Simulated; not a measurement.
EuS (rock salt, space group No. 225), PBE in a plane-wave PAW code, all energies at zero smearing, with the estimated change up to a 700 eV cutoff added, with one set of potentials and settings (totals compare only within such a set). Cell of 2 atoms (1 Eu, 1 S): -9672.916 eV.

```
element                            reference phase  E (eV/atom)
-------  -----------------------------------------  -----------
Eu       Cmcm, 2 atoms in the cell, spin-polarised   -8766.4964
S                       Fddd, 32 atoms in the cell    -902.0599
```

Formation energy per atom, worked out: (-9672.916 − 1×(-8766.4964) − 1×(-902.0599))/2 = -2.180 eV/atom (-210 kJ per mol of atoms), at 0 K, without zero-point energy or fitted corrections.

Measured, for comparison: ΔH_f (eV/atom) -2.34 [room temperature; 298 K; as given in Amanda Wang, Ryan Kingsbury, Matthew McDermott et al., Scientific Reports (2021), doi:10.1038/s41598-021-94550-5] against -2.18. The calculation is for a static lattice.

Space group Fm-3m (rock salt). Symmetry was held in the PBE relaxation. Magnetic state: ferromagnetic, chosen from 3 collinear starts compared on coarse meshes (ties went to the first, and starts can fall back to one state), not a proven ground state. The 4f shell is in the valence, and the state reached may lie above the lowest one. No Hubbard U is applied. The references are the lowest solids computed at this level, not always the standard phases. Scalar-relativistic: spin–orbit coupling is off unless named, which matters more the heavier the elements.

Potentials: the later of the program's two PAW sets.
